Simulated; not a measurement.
**Question.** MnF2 (rutile, P4_2/mnm) is relaxed with r²SCAN (plane waves, PAW). What lattice parameters of the conventional cell result?

**Answer.** a = 4.867 Å, c = 3.294 Å.

These are the values of the symmetrised cell.

**Question.** Give the free coordinates with the occupied sites.

**Answer.** In one choice of origin and axes:

| atom | site | symmetry | x | y | z |
|---|---|---|---|---|---|
| Mn | 2a | m.mm | 0.0000 | 0.0000 | 0.0000 |
| F | 4g | m.2m | 0.1961 | 0.1961 | 0.5000 |

**Question.** Is it a metal or does it have a gap at this level?

**Answer.** A gap of 3.00 eV, indirect.

Measured, for comparison: gap (eV) 9.90 [the source doubts the polymorph; temperature not stated; as given in Protik Das, Timur Bazhirov, Journal of Physics Conference Series (2019), arXiv:1808.05325] against 3.00; a (Å) 4.874 [temperature not stated; as given in Cinthia Antunes Corrêa, Karel Výborný, Physical review. B. (2018), arXiv:1805.11339] against 4.867; c (Å) 3.311 [temperature not stated; as given in Cinthia Antunes Corrêa, Karel Výborný, Physical review. B. (2018), arXiv:1805.11339] against 3.294. The calculation is for a static lattice.

The cell was relaxed with r²SCAN under the symmetry of its start, as lowered by the spin order. The final state is antiferromagnetic, chosen from 2 collinear starts compared on coarse meshes (ties went to the first, and starts can fall back to one state), not a proven ground state. Other orbital occupations within this spin state were not tried. No Hubbard U is applied.

Potentials: the later of the program's two PAW sets.
